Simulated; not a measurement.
# Al₂H (quartet): correlated methods under varied settings at scale of all distances = 1.518

Aim: run Al₂H (quartet) at one geometry under a spread of methods and options, and see what each costs and gives.

Computed with an electronic-structure code, Gaussian basis. Level: the settings change from run to run.

8 further runs of the same task are left out: 7 that didn't finish, 1 set aside as unsound or not needed.

**1. The geometry**

The geometry derives from a PBE0/def2-TZVP stationary point (not a proven minimum). All distances are scaled together.

3 atoms, charge 0, spin multiplicity 4.

Atoms are counted from 1 here; the program's logs count them from 0.

No contacts short enough for the rule that draws bonds.

**2. BCCD(T) on ROHF/def2-SVPD**

in.yaml reads:

```yaml
crystal:
  periodic: [false, false, false]
  atoms:
    - {symbol: Al, position_ang: [0.000000, 0.000000, 0.393248]}
    - {symbol: Al, position_ang: [0.000000, 0.000000, -3.189864]}
    - {symbol: H, position_ang: [0.000000, 0.000000, 2.796616]}
basis:
  gaussian: {orbitals: def2-SVPD}
magnetization: {spin_polarized: false, initial_magnetization: 3}
correlation: {method: bccd_t, electrons: outside_noble_gas}
```

Run with:

```bash
$ dft run in.yaml --threads 1 --pin off --events-out ev --progress --plain --max-ram 2393MiB
```

The program printed (excerpt; [...] marks lines left out):

```text
Functional definition: HF
  name "HF"
  cite "Fock, Z. Phys. 61, 126 (1930) doi:10.1007/BF01340294"
  parent pbe
[...]
503 factors; integrals over basis functions are off by at most 7.2e-4 eV
[...]
mean field -13172.42398010 eV, -484.0776526791 hartree, gradient 1.9e-6 eV, S^2 3.750000; 26 other end points of the search recorded, 0 dependent functions left out
[...]
determinant -13172.42398010 eV, -484.0776526791 hartree, with singles and doubles -13175.48097348 eV, -484.1899951138 hartree
determinant -13172.36171085 eV, -484.0753643264 hartree, with singles and doubles -13175.47843697 eV, -484.1899018985 hartree
determinant -13172.13342123 eV, -484.0669748376 hartree, with singles and doubles -13175.19482040 eV, -484.1794791819 hartree
determinant -13171.85520013 eV, -484.0567504007 hartree, with singles and doubles -13175.38795305 eV, -484.1865766759 hartree
determinant -13170.76584427 eV, -484.0167173112 hartree, with singles and doubles -13174.53983445 eV, -484.1554088921 hartree
determinant -13170.13258227 eV, -483.9934453621 hartree, with singles and doubles -13173.15864033 eV, -484.1046509446 hartree
determinant -13169.46692467 eV, -483.9689828963 hartree, with singles and doubles -13173.18376668 eV, -484.1055743208 hartree
determinant -13169.32644127 eV, -483.9638202266 hartree, with singles and doubles -13172.15678066 eV, -484.0678332806 hartree
determinant -13169.09287082 eV, -483.9552366710 hartree, with singles and doubles -13171.99194891 eV, -484.0617758257 hartree
determinant -13168.98616087 eV, -483.9513151525 hartree, with singles and doubles -13171.88993465 eV, -484.0580268706 hartree
determinant -13168.94372516 eV, -483.9497556690 hartree, with singles and doubles -13168.94372516 eV, -483.9497556690 hartree
determinant -13172.42398010 eV, -484.0776526791 hartree, with singles and doubles -13175.48118835 eV, -484.1900030100 hartree
determinant -13172.36171085 eV, -484.0753643264 hartree, with singles and doubles -13175.48661992 eV, -484.1902026166 hartree
determinant -13172.13342123 eV, -484.0669748376 hartree, with singles and doubles -13175.20073038 eV, -484.1796963697 hartree
determinant -13171.85520013 eV, -484.0567504007 hartree, with singles and doubles -13175.40247323 eV, -484.1871102828 hartree
[...]
10 core orbitals not correlated: weight in the atoms' cores, before any rotation towards them, 1.000 or more for the frozen orbitals, at most 0.000 for the correlated occupied ones
reference -13171.85520013 eV, -484.0567504007 hartree; 5, 2 occupied and 41, 44 virtual orbitals, 503 factors
second order -2.44783594 eV of doubles, -0.08586377 eV of singles
cycle   1  -3.56636496 eV  change   -1.9e-2 eV  update   2.6e-2
[...]
cycle  14  -3.53883989 eV  change   -2.6e-6 eV  update   5.8e-6
perturbative correction -0.24744163 eV, -0.0090933123 hartree
WARN: these amplitudes may be one of several solutions (largest doubles amplitude 0.27, level shift 0.61 eV)
Total energy: -13175.64148165 eV, -484.1958936802 hartree
```

Run time: 11 s. Hardware: 1 thread of Intel Xeon 6975P-C, shared host.

From the report: correlation -3.7863 eV; largest double amplitude 0.27. The report flags that the cluster equations may have other roots.

**3. BCCD on UHF/6-31G**

in.yaml reads:

```yaml
crystal:
  periodic: [false, false, false]
  atoms:
    - {symbol: Al, position_ang: [0.000000, 0.000000, 0.393248]}
    - {symbol: Al, position_ang: [0.000000, 0.000000, -3.189864]}
    - {symbol: H, position_ang: [0.000000, 0.000000, 2.796616]}
basis:
  gaussian: {orbitals: 6-31G}
magnetization: {spin_polarized: true, initial_magnetization: 3}
correlation: {method: bccd, electrons: valence}
accuracy: high
```

Launched as before.

The program printed (excerpt; [...] marks lines left out):

```text
Functional definition: HF
  name "HF"
  cite "Fock, Z. Phys. 61, 126 (1930) doi:10.1007/BF01340294"
  parent pbe
[...]
567 factors; integrals over basis functions are off by at most 3.1e-9 eV
[...]
mean field -13176.03663488 eV, -484.2104152933 hartree, gradient 1.5e-8 eV, S^2 3.827402; 26 other end points of the search recorded, 0 dependent functions left out
determinant -13176.03663488 eV, -484.2104152933 hartree, with singles and doubles -13177.84821580 eV, -484.2769896643 hartree
determinant -13175.98194999 eV, -484.2084056609 hartree, with singles and doubles -13177.80771854 eV, -484.2755014174 hartree
determinant -13175.80403956 eV, -484.2018675731 hartree, with singles and doubles -13177.50140811 eV, -484.2642447169 hartree
determinant -13175.49343935 eV, -484.1904532259 hartree, with singles and doubles -13177.85305202 eV, -484.2771673922 hartree
[...]
determinant -13173.48926327 eV, -484.1168011135 hartree, with singles and doubles -13175.23788154 eV, -484.1810616495 hartree
determinant -13173.32421114 eV, -484.1107355594 hartree, with singles and doubles -13177.43723124 eV, -484.2618862602 hartree
determinant -13173.02613137 eV, -484.0997813302 hartree, with singles and doubles -13175.67414675 eV, -484.1970941005 hartree
10 core orbitals not correlated: weight in the atoms' cores, before any rotation towards them, 1.000 or more for the frozen orbitals, at most 0.000 for the correlated occupied ones
reference -13176.03663488 eV, -484.2104152933 hartree; 5, 2 occupied and 13, 16 virtual orbitals, 567 factors
second order -0.99124130 eV of doubles, -0.00000000 eV of singles
cycle   1  -1.89824697 eV  change   -5.0e-2 eV  update   5.1e-2
[...]
cycle  47  -1.82554465 eV  change   8.0e-10 eV  update  5.3e-10
WARN: the results are in doubt because among natural orbitals full CI differs from the method by -0.132 eV
Total energy: -13177.86217953 eV, -484.2775028219 hartree
In doubt: among natural orbitals full CI differs from the method by -0.132 eV
```

Run time: 3.8 s. Hardware: 1 thread of Intel Xeon 6975P-C, shared host.

From the report: ⟨S²⟩ of the determinant 3.827 (pure quartet: 3.75); correlation -1.8255 eV; largest double amplitude 0.31. Mind the lines of doubt at the end of the log.

**4. CCSDT(Q) on UHF/6-31G**

Edit in.yaml of step 3 so:

```diff
@@ -7,5 +7,5 @@
 basis:
-  gaussian: {orbitals: 6-31G}
+  gaussian: {orbitals: 6-31G, point_charges: [{charge: -0.50, position_ang: [4.879, 0.401, -0.697]}]}
 magnetization: {spin_polarized: true, initial_magnetization: 3}
-correlation: {method: bccd, electrons: valence}
-accuracy: high
+correlation: {method: ccsdt_q, electrons: outside_noble_gas}
+output: {forces: true}
```

Same command.

The program printed (excerpt; [...] marks lines left out):

```text
Functional definition: HF
  name "HF"
  cite "Fock, Z. Phys. 61, 126 (1930) doi:10.1007/BF01340294"
  parent pbe
[...]
534 factors; integrals over basis functions are off by at most 1.3e-7 eV
[...]
mean field -13176.07614737 eV, -484.2118673508 hartree, gradient 7.8e-8 eV, S^2 3.775033; 35 other end points of the search recorded, 0 dependent functions left out
determinant -13176.07614737 eV, -484.2118673508 hartree, with singles and doubles -13177.90165672 eV, -484.2789535821 hartree
determinant -13176.03481185 eV, -484.2103482982 hartree, with singles and doubles -13177.84986662 eV, -484.2770503307 hartree
determinant -13176.01353011 eV, -484.2095662088 hartree, with singles and doubles -13177.82205957 eV, -484.2760284404 hartree
determinant -13175.94891287 eV, -484.2071915689 hartree, with singles and doubles -13177.77533339 eV, -484.2743112852 hartree
[...]
10 core orbitals not correlated: weight in the atoms' cores, before any rotation towards them, 1.000 or more for the frozen orbitals, at most 0.000 for the correlated occupied ones
reference -13175.46871893 eV, -484.1895447673 hartree; 5, 2 occupied and 13, 16 virtual orbitals, 534 factors
second order -1.41828731 eV of doubles, -0.00000000 eV of singles
cycle   1  -1.80670984 eV  change   -5.4e-1 eV  update   1.2e-1
[...]
cycle  46  -2.54856709 eV  change   -6.4e-8 eV  update   5.6e-7
perturbative correction -0.01185242 eV, -0.0004355682 hartree
WARN: these amplitudes may be one of several solutions (largest doubles amplitude 0.40, level shift 1.24 eV)
[...]
Total energy: -13178.02913843 eV, -484.2836384485 hartree
Atom 0 at     0.000000     0.000000     0.393248 Å, force     0.130502     0.010726     0.140265 eV/Å
Atom 1 at     0.000000     0.000000    -3.189864 Å, force    -0.046207    -0.003798     0.559451 eV/Å
Atom 2 at     0.000000     0.000000     2.796616 Å, force    -0.073912    -0.006075    -0.699562 eV/Å
Dipole moment:     0.125651     0.010327    -0.128674 e Å
```

It took 14 s on 1 thread of Intel Xeon 6975P-C, shared host.

From the report: ⟨S²⟩ of the determinant 3.839 (pure quartet: 3.75); correlation -2.5604 eV; T1 0.074; largest double amplitude 0.40. The report flags that the cluster equations may have other roots.

**5. CCSD(T) on UHF/def2-SVPD**

in.yaml reads:

```yaml
crystal:
  periodic: [false, false, false]
  atoms:
    - {symbol: Al, position_ang: [0.000000, 0.000000, 0.393248]}
    - {symbol: Al, position_ang: [0.000000, 0.000000, -3.189864]}
    - {symbol: H, position_ang: [0.000000, 0.000000, 2.796616]}
basis:
  gaussian: {orbitals: def2-SVPD, point_charges: [{charge: 0.50, position_ang: [4.944, -0.175, -0.864]}]}
magnetization: {spin_polarized: true, initial_magnetization: 3}
correlation: {method: ccsd_t, electrons: outside_noble_gas, diis_vectors: 12}
```

Same command.

The program printed (excerpt; [...] marks lines left out):

```text
Functional definition: HF
  name "HF"
  cite "Fock, Z. Phys. 61, 126 (1930) doi:10.1007/BF01340294"
  parent pbe
[...]
503 factors; integrals over basis functions are off by at most 7.2e-4 eV
[...]
mean field -13172.77612841 eV, -484.0905938908 hartree, gradient 2.7e-10 eV, S^2 3.867466; 31 other end points of the search recorded, 0 dependent functions left out
determinant -13172.77612841 eV, -484.0905938908 hartree, with singles and doubles -13175.59553649 eV, -484.1942052265 hartree
determinant -13172.77611608 eV, -484.0905934376 hartree, with singles and doubles -13175.59549752 eV, -484.1942037945 hartree
determinant -13172.75436244 eV, -484.0897940059 hartree, with singles and doubles -13175.59746270 eV, -484.1942760134 hartree
determinant -13172.74013085 eV, -484.0892710048 hartree, with singles and doubles -13175.56902948 eV, -484.1932311118 hartree
[...]
determinant -13172.61308378 eV, -484.0846021111 hartree, with singles and doubles -13175.45608219 eV, -484.1890803757 hartree
determinant -13172.60742652 eV, -484.0843942107 hartree, with singles and doubles -13175.35351609 eV, -484.1853111410 hartree
determinant -13172.40118892 eV, -484.0768151187 hartree, with singles and doubles -13175.16267983 eV, -484.1782980379 hartree
determinant -13172.28142676 eV, -484.0724139406 hartree, with singles and doubles -13175.50315598 eV, -484.1908103053 hartree
10 core orbitals not correlated: weight in the atoms' cores, before any rotation towards them, 1.000 or more for the frozen orbitals, at most 0.000 for the correlated occupied ones
reference -13172.77612841 eV, -484.0905938908 hartree; 5, 2 occupied and 41, 44 virtual orbitals, 503 factors
second order -1.83096388 eV of doubles, -0.00000000 eV of singles
cycle   1  -2.80781301 eV  change   -1.2e-6 eV  update   5.2e-6
perturbative correction -0.10711342 eV, -0.0039363456 hartree
Total energy: -13175.69105484 eV, -484.1977154613 hartree
```

It took 25 s on 1 thread of Intel Xeon 6975P-C, shared host.

From the report: ⟨S²⟩ of the determinant 3.867 (pure quartet: 3.75); correlation -2.9149 eV; T1 0.051; largest double amplitude 0.12.

**6. All runs side by side**

Where basis and cores are those of an earlier FCI/6-31G run (-13178.0416 eV), and the state is the same kind, the miss against it is given. † marks a result that the program doubts.

```
                                           level         correlated  functions  energy (eV)  from FCI (meV)   time
                     BCCD(T) on ROHF/def2-SVPD †  outside noble gas         56  -13175.6415                   11 s
                             BCCD on UHF/6-31G †            valence         28  -13177.8622           179.4  3.8 s
 CCSDT(Q) on UHF/6-31G (beside a point charge) †  outside noble gas         28  -13178.0291                   14 s
CCSD(T) on UHF/def2-SVPD (beside a point charge)  outside noble gas         56  -13175.6911                   25 s
```

**7. Outcome**

| quantity | value |
| --- | --- |
| runs | 4 |
| quickest | BCCD on UHF/6-31G †, 3.8 s |
| slowest | CCSD(T) on UHF/def2-SVPD (beside a point charge), 25 s |

What this shows: Total energies in different bases, with other cores or another treatment of relativity can't be set against each other. CCSD(T) on UHF/def2-SVPD (beside a point charge) took 7 times as long as BCCD on UHF/6-31G †; the jobs differ in more than the method.
